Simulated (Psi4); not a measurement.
# HF/3-21G run of CHFO (formyl fluoride)

What is the vertical ionisation energy of CHFO (formyl fluoride) at HF/3-21G? 

The results are computed with Psi4 1.11.

1 further run of the same task is left out (set aside as unsound or not needed).

**Experimental background.**

From NIST CCCBDB, for the gas: dipole moment 2.02 D.

How close the calculation comes is told below.

## 1. Starting point

The species is CHFO (4 atoms), meant as a singlet with charge 0. As SMILES, `O=CF`. The shape is that of a PBE0-D4/def2-TZVP optimisation.

Bond lengths: O1–C2 1.174 Å, C2–F3 1.336 Å, C2–H4 1.097 Å. Angles: O1–C2–F3 122.9°, O1–C2–H4 127.8°, F3–C2–H4 109.3°.

## 2. Energy and forces at HF/3-21G

The input, input.dat:

```
memory 2200 MB

molecule mol {
  0 1
  O     -0.889340     0.201180     0.827740
  C     -0.046400     0.067520     0.021620
  F      0.585200    -1.091810    -0.181820
  H      0.350540     0.823120    -0.667550
  symmetry c1
}

set basis 3-21G
set puream true
set e_convergence 1e-09
set d_convergence 1e-08
set scf_type pk

gradient("hf")
```

The run is started by

```
$ psi4 -i input.dat -o output.dat -n 1
```

output.dat:

```text
[...]
  Running in c1 symmetry.
[...]
  Nuclear repulsion =   67.665503781209736
[...]
  Multiplicity = 1
[...]
  Nalpha       = 12
  Nbeta        = 12
[...]
    Number of basis functions: 29
[...]
   @RHF iter   1:  -211.47392997266957   -5.49421e-01   1.59532e-02 ADIIS/DIIS
[...]
   @RHF iter  12:  -211.56977982887872   -3.12639e-13   2.32151e-09 DIIS
[...]
    Orbital Energies [Eh]
    ---------------------
    Doubly Occupied:
       1A    -26.205966     2A    -20.510420     3A    -11.386863
       4A     -1.659526     5A     -1.468449     6A     -0.894776
       7A     -0.784366     8A     -0.716458     9A     -0.711391
      10A     -0.620349    11A     -0.544601    12A     -0.499722
[...]
  @RHF Final Energy:  -211.56977982887872
   => Energetics <=
    Nuclear Repulsion Energy =             67.6655037812097362
    One-Electron Energy =                -426.4647926905336135
    Two-Electron Energy =                 147.2295090804451547
    Total Energy =                       -211.5697798288787226
[...]
 Multipole Moments:
 ------------------------------------------------------------------------------------
     Multipole            Electronic (a.u.)      Nuclear  (a.u.)        Total (a.u.)
 ------------------------------------------------------------------------------------
 L = 1.  Multiply by 2.5417464519 to convert [e a0] to [Debye]
 Dipole X            :          0.6773643           -0.2277781            0.4495862
 Dipole Y            :         -1.2656050            1.8022228            0.5366178
 Dipole Z            :         -0.2097538           -0.4500990           -0.6598528
 Magnitude           :                                                    0.9620250
[...]
  -Total Gradient:
     Atom            X                  Y                   Z
    ------   -----------------  -----------------  -----------------
       1        0.008688706799    -0.001441429410    -0.008285365991
       2       -0.011356806745    -0.019549554241     0.018936057218
       3       -0.004589002085     0.010303283968     0.000766932102
       4        0.007257102031     0.010687699682    -0.011417623330
[...]
```

Run time: 1.3 s. Hardware: 1 thread of Intel Xeon 6975P-C (Granite Rapids), shared host; peak memory 0.18 GiB.

## 3. The doublet cation: a single-point energy at UHF/3-21G

The input, chfo_ase.py:

```python
import numpy as np
from ase.calculators.psi4 import Psi4
from ase import Atoms

atoms = Atoms(['O', 'C', 'F', 'H'], positions=[
    [-0.889340, 0.201180, 0.827740],
    [-0.046400, 0.067520, 0.021620],
    [0.585200, -1.091810, -0.181820],
    [0.350540, 0.823120, -0.667550],
])
calc = Psi4(atoms=atoms, method='hf', basis='3-21G', memory='2200MB', num_threads=1, charge=1, multiplicity=2, label='psi4-calc', reference='uhf')
calc.psi4.set_options({'puream': True, 'e_convergence': 1e-09, 'd_convergence': 1e-08, 'scf_type': 'pk', 'maxiter': 100})
atoms.calc = calc

print(f'energy: {atoms.get_potential_energy():.6f} eV')
```

The run is started by

```
$ python chfo_ase.py
```

psi4-calc.dat:

```text
[...]
  Running in c1 symmetry.
[...]
  Nuclear repulsion =   67.665503781209736
[...]
  Multiplicity = 2
[...]
  Nalpha       = 12
  Nbeta        = 11
[...]
    Number of basis functions: 29
[...]
   @UHF iter   1:  -211.00131157427498   -7.68025e-02   1.53706e-02 ADIIS/DIIS
[...]
   @UHF iter  18:  -211.15995172003491   -5.11591e-13   7.15957e-09 DIIS
[...]
   @S^2 Observed:                7.764976657E-01
[...]
    Orbital Energies [Eh]
    ---------------------
    Alpha Occupied:
       1A    -26.571516     2A    -21.022277     3A    -11.762779
       4A     -2.024137     5A     -1.945985     6A     -1.254626
       7A     -1.192085     8A     -1.134403     9A     -1.082449
      10A     -1.004232    11A     -0.974817    12A     -0.947781
    Alpha Virtual:
      13A     -0.212100    14A     -0.010121    15A      0.068302
      16A      0.157976    17A      0.563030    18A      0.582567
      19A      0.687499    20A      0.812012    21A      1.093587
      22A      1.399460    23A      1.442124    24A      1.466833
      25A      1.946085    26A      2.044446    27A      2.108850
[...]
  @UHF Final Energy:  -211.15995172003491
   => Energetics <=
    Nuclear Repulsion Energy =             67.6655037812097362
    One-Electron Energy =                -417.2645057122224443
    Two-Electron Energy =                 138.4390502109777970
    Total Energy =                       -211.1599517200349112
  UHF NO Occupations:
  HONO-2 :   10  A 1.9958788
  HONO-1 :   11  A 1.9924725
[...]
 Multipole Moments:
 ------------------------------------------------------------------------------------
     Multipole            Electronic (a.u.)      Nuclear  (a.u.)        Total (a.u.)
 ------------------------------------------------------------------------------------
 L = 1.  Multiply by 2.5417464519 to convert [e a0] to [Debye]
 Dipole X            :          0.2234258           -0.2277781           -0.0043523
 Dipole Y            :         -0.5593424            1.8022228            1.2428804
 Dipole Z            :         -0.0155240           -0.4500990           -0.4656230
 Magnitude           :                                                    1.3272435
[...]
```

The script printed:

```text
energy: -5745.954959 eV
```

Run time: 1.4 s. Hardware: 1 thread of Intel Xeon 6975P-C (Granite Rapids), shared host; peak memory 0.19 GiB.

## 4. What came out

At HF/3-21G:

| quantity | value |
| --- | --- |
| singlet CHFO: total energy | -211.56978 Eh |
| singlet CHFO: dipole moment | 2.45 D |
| singlet CHFO: HOMO energy | -13.60 eV |
| singlet CHFO: LUMO energy | 4.19 eV |
| singlet CHFO: HOMO–LUMO gap | 17.79 eV |
| singlet CHFO: largest force on an atom | 1.517 eV/Å |
| doublet cation: total energy | -211.15995 Eh |
| doublet cation: HOMO energy (highest over α and β) | -25.31 eV |
| doublet cation: LUMO energy (lowest over α and β) | -9.02 eV |
| doublet cation: ⟨S²⟩ | 0.776 |
| vertical ionisation energy (to the doublet cation) | 11.152 eV |

**Reading.** Removing an electron at fixed nuclei costs 11.15 eV (1076 kJ/mol). The largest force (singlet CHFO) is 1.52 eV/Å: the shape isn't a stationary point for this species at this level. The negative HOMO energy of the first species, 13.60 eV, lies 2.45 eV above that difference. At HF/3-21G: The measured dipole moment is 2.02 D (NIST CCCBDB); the computed value is 0.43 D (21 %) too high.
